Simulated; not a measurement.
With r²SCAN in a plane-wave PAW code, V in the bcc (W type) structure (Im-3m) relaxes to a = 2.982 Å.

Electronic character: metallic (no gap). The magnetic state found is non-magnetic (starting moments vanished).

Measured, for comparison: a (Å) 3.021 [static lattice; 0 K; as given in Daniel Mejia-Rodriguez, S. B. Trickey, Physical review. B. (2018), arXiv:1807.09216] against 2.982. The calculation is for a static lattice.

Symmetry was held in the r²SCAN relaxation. The workflow began spin-polarised and lost its moments.

Potentials: the later of the program's two PAW sets.
